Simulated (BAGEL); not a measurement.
# CH4 (methane): B3LYP/def2-TZVPP (density fitting with qzvpp-jkfit)

Aim: the energy change on altering one bond length of CH4 (methane) at B3LYP/def2-TZVPP (density fitting with qzvpp-jkfit), from 2 runs. 

Program for the calculation: BAGEL 1.2.2.

15 further runs of the same task are left out: 3 that didn't finish, 12 set aside as unsound or not needed.

**Experimental background.**

For the antisymmetric C–H stretch $\nu_3$ of CH$_4$, operando infrared (DRIFTS) spectra give $3016\ \mathrm{cm^{-1}}$ at 503 K for product gas over a Ni–Ga/SiO$_2$ catalyst [1]. The methane band followed over Pd/CeO$_2$ at 473 K in an electric field is at $3016.6\ \mathrm{cm^{-1}}$ [2]. Raman spectra of a natural gas mixture enclosed in fluorite, at room temperature, put $\nu_3$ at $3013\ \mathrm{cm^{-1}}$, as a weak, broad peak [3]; that breadth may account for the difference. The same spectra show the symmetric stretch $\nu_1$ at $2911\ \mathrm{cm^{-1}}$ and the overtone $2\nu_2$ at $3064\ \mathrm{cm^{-1}}$ [3]. This $\nu_1$ is a few wavenumbers below the usual value for dilute methane.

Anharmonicity decides the comparison for the stretches: it lowers them by roughly 4 % from their harmonic values, far more than the spread in $\nu_3$.

The bend $\nu_2$ appears near $1535\ \mathrm{cm^{-1}}$ in coherent Raman spectra at room temperature and atmospheric pressure. This is the centre of an unresolved Q branch, which moves by about $5\ \mathrm{cm^{-1}}$ either way with probe delay [6], so it tests a calculated bend only to within several wavenumbers.

The rotational constants come from high-resolution infrared spectra of deuterated species and need the matching isotopic masses. In the ground vibrational state, $B_0$ is $3.880\ \mathrm{cm^{-1}}$ for CH$_3$D and $3.278 \pm 0.001\ \mathrm{cm^{-1}}$ for CD$_3$H [4]. For CH$_2$D$_2$, $A_0$, $B_0$ and $C_0$ are 4.303, 3.504 and $3.049\ \mathrm{cm^{-1}}$ [5]. The upper state of its C-type band, tentatively assigned as $\nu_3+\nu_6$, has $A$, $B$ and $C$ of 4.255, 3.590 and $3.151\ \mathrm{cm^{-1}}$ [5]; these do not describe the ground-state structure.

At the carbon K-edge, X-ray absorption of neutral CH$_4$ is strongest at 288.0 eV, assigned to C1s→3p. A weak feature at 287.0 eV is assigned to C1s→3s, made visible by vibronic coupling, and C1s→3d absorption begins at 288.7 eV, where the higher $n$p structure ends [7]. A dipole calculation at the fixed tetrahedral geometry gives the 3s line no intensity, so only its energy can be compared, and the measured peak includes vibrational excitation on top of the electronic transition.

Sources

[1] "Structure and Role of a Ga-Promoter in Ni-Based Catalysts for the Selective Hydrogenation of CO2 to Methanol" (2024, doi:10.1021/jacsau.3c00677)
[2] "Surface Protonics Promotes Catalysis" (2016, doi:10.1038/srep38007)
[3] "Phase transitions in natural C-O-H-N-S fluid inclusions - implications for gas mixtures and the behavior of solid H2S at low temperatures" (2021, doi:10.1038/s41467-021-27269-6)
[4] "Some Vibrational-Rotational Bands of Deuterated Methanes" (1959, doi:10.6028/jres.063A.007)
[5] "Analysis of Two Infrared Bands of CH2D2" (1963, doi:10.6028/jres.067A.004)
[6] "The ro-vibrational $\nu_2$ mode spectrum of methane investigated by ultrabroadband coherent Raman spectroscopy" (2023, arXiv:2307.12740)
[7] "Few-femtosecond electronic and structural rearrangements of CH$_4^+$ driven by the Jahn-Teller effect" (2023, arXiv:2311.14013)

The runs below aren't set against these values.

## Step 1: The system as given

CH4: 5 atoms, total charge 0, spin state singlet. As SMILES, `C`. The shape is that of a PBE0-D4/def2-TZVP optimisation.

Bond lengths: C1–H2 1.090 Å, C1–H3 1.090 Å, C1–H4 1.090 Å, C1–H5 1.090 Å. Angles: H2–C1–H3 109.5°, H2–C1–H4 109.5°, H2–C1–H5 109.5°, H3–C1–H4 109.5°, H3–C1–H5 109.5°, H4–C1–H5 109.5°.

## Step 2: A single-point energy at B3LYP/def2-TZVPP (density fitting with qzvpp-jkfit)

File input.json:

```json
{ "bagel" : [

{
  "title" : "molecule",
  "basis" : "tzvpp",
  "df_basis" : "qzvpp-jkfit",
  "angstrom" : "true",
  "geometry" : [
    { "atom" : "C", "xyz" : [       0.000000,       0.000000,       0.000000 ] },
    { "atom" : "H", "xyz" : [       0.159000,      -0.243200,       1.050200 ] },
    { "atom" : "H", "xyz" : [      -1.006700,       0.395200,      -0.132900 ] },
    { "atom" : "H", "xyz" : [       0.119700,      -0.899500,      -0.603300 ] },
    { "atom" : "H", "xyz" : [       0.728100,       0.747400,      -0.313900 ] }
  ]
},

{
  "title" : "ks",
  "xc_func" : "b3lyp",
  "charge" : 0
},

{
  "title" : "print",
  "file" : "orbitals.molden",
  "orbitals" : "true"
}

]}
```

The run is started by

```console
$ BAGEL_NUM_THREADS=1 BAGEL input.json > input.out
```

The log of the run:

```text
* using 1 threads per process

  ===============================================================
  ===============================================================

  *** Geometry ***

  { "atom" : "C", "xyz" : [      0.000000,      0.000000,      0.000000 ] },
  { "atom" : "H", "xyz" : [      0.300466,     -0.459581,      1.984590 ] },
  { "atom" : "H", "xyz" : [     -1.902387,      0.746820,     -0.251145 ] },
  { "atom" : "H", "xyz" : [      0.226200,     -1.699809,     -1.140072 ] },
  { "atom" : "H", "xyz" : [      1.375910,      1.412381,     -0.593185 ] },

  Number of auxiliary basis functions:      147

  Since a DF basis is specified, we compute 2- and 3-index integrals:
    o Being stored without compression. Storage requirement is 0.009 GB

  Number of basis functions:       87
  Number of electrons      :       10

    * METHOD: MOLECULE                             0.03

  *** Kohn-Sham DFT ***

    * Removing 6725 points whose weight is below 1.00e-10
    * Grid points: 67805

  === Nuclear Repulsion ===
    13.4397642716

       - DIIS with orbital gradients will be used.

  === KS iteration (b3lyp / tzvpp) ===
      0        -29.06249772          0.15920822           0.12
      1        -35.09535304          0.11583671           0.12
      2        -36.31959123          0.13533302           0.12
      3        -40.46181928          0.02110072           0.12
      4        -40.51498531          0.01259705           0.12
      5        -40.53516827          0.00512707           0.12
      6        -40.53915784          0.00032238           0.12
      7        -40.53917355          0.00000725           0.12
      8        -40.53917356          0.00000055           0.12
      9        -40.53917356          0.00000013           0.12
     10        -40.53917356          0.00000001           0.12
    * SCF iteration converged.

    * Permanent dipole moment:
           (   -0.000010,    -0.000008,    -0.000011) a.u.

    * METHOD: KS                                   1.54

    * METHOD: PRINT                                0.01

  ===============================================================
```

It took 1.7 s on 1 thread of Arm Neoverse V2, shared host; peak memory 0.27 GiB.

## Step 3: The distorted shape at the same level

File input.json:

```json
{ "bagel" : [

{
  "title" : "molecule",
  "basis" : "tzvpp",
  "df_basis" : "qzvpp-jkfit",
  "angstrom" : true,
  "geometry" : [
    { "atom" : "C", "xyz" : [      -0.059848,       0.449735,       0.301640 ] },
    { "atom" : "H", "xyz" : [       0.099152,       0.206535,       1.351840 ] },
    { "atom" : "H", "xyz" : [      -1.066548,       0.844935,       0.168740 ] },
    { "atom" : "H", "xyz" : [       0.119700,      -0.899500,      -0.603300 ] },
    { "atom" : "H", "xyz" : [       0.668252,       1.197135,      -0.012260 ] }
  ]
},

{ "title" : "ks", "xc_func" : "b3lyp" },

{ "title" : "print", "file" : "orbitals.molden", "orbitals" : true }

]}
```

The run is started by

```console
$ BAGEL_NUM_THREADS=1 BAGEL input.json > input.out
```

The log of the run:

```text
* using 1 threads per process

  ===============================================================
  ===============================================================

  *** Geometry ***

  { "atom" : "C", "xyz" : [     -0.113096,      0.849876,      0.570017 ] },
  { "atom" : "H", "xyz" : [      0.187370,      0.390295,      2.554607 ] },
  { "atom" : "H", "xyz" : [     -2.015484,      1.596696,      0.318872 ] },
  { "atom" : "H", "xyz" : [      0.226200,     -1.699809,     -1.140072 ] },
  { "atom" : "H", "xyz" : [      1.262813,      2.262257,     -0.023168 ] },

  Number of auxiliary basis functions:      147

  Since a DF basis is specified, we compute 2- and 3-index integrals:
    o Being stored without compression. Storage requirement is 0.009 GB

  Number of basis functions:       87
  Number of electrons      :       10

    * METHOD: MOLECULE                             0.03

  *** Kohn-Sham DFT ***

    * Removing 6026 points whose weight is below 1.00e-10
    * Grid points: 68504

  === Nuclear Repulsion ===
    12.2830665637

       - DIIS with orbital gradients will be used.

  === KS iteration (b3lyp / tzvpp) ===
      0        -28.76848980          0.14795067           0.12
      1        -35.14563466          0.10153805           0.12
      2        -35.59553262          0.13054183           0.12
      3        -40.26185592          0.03090295           0.12
      4        -40.41382722          0.01694863           0.12
      5        -40.43069826          0.01346546           0.12
      6        -40.45718312          0.00595791           0.12
      7        -40.46350292          0.00023706           0.12
      8        -40.46351266          0.00003883           0.12
      9        -40.46351306          0.00000296           0.12
     10        -40.46351306          0.00000030           0.12
     11        -40.46351306          0.00000006           0.12
     12        -40.46351306          0.00000001           0.12
    * SCF iteration converged.

    * Permanent dipole moment:
           (    0.024249,    -0.182360,    -0.122320) a.u.

    * METHOD: KS                                   1.78

    * METHOD: PRINT                                0.01

  ===============================================================
```

It took 1.9 s on 1 thread of Arm Neoverse V2, shared host; peak memory 0.28 GiB.

## Step 4: What came out

Level: B3LYP/def2-TZVPP (density fitting with qzvpp-jkfit).

| quantity | value |
| --- | --- |
| first shape: total energy | -40.53917 Eh |
| first shape: dipole moment | 0.00 D |
| first shape: HOMO energy | -10.76 eV |
| first shape: LUMO energy | 1.31 eV |
| first shape: HOMO–LUMO gap | 12.07 eV |
| distorted shape: total energy | -40.46351 Eh |
| distorted shape: dipole moment | 0.56 D |
| distorted shape: HOMO energy | -8.84 eV |
| distorted shape: LUMO energy | -0.53 eV |
| distorted shape: HOMO–LUMO gap | 8.31 eV |
| energy change with the C1–H4 bond stretched from 1.090 to 1.634 Å | 2.059 eV |

What this shows: With the C1–H4 bond stretched from 1.090 to 1.634 Å the energy rises by 2.06 eV (47 kcal/mol). The first shape isn't relaxed at this level, so the change isn't measured from a minimum.
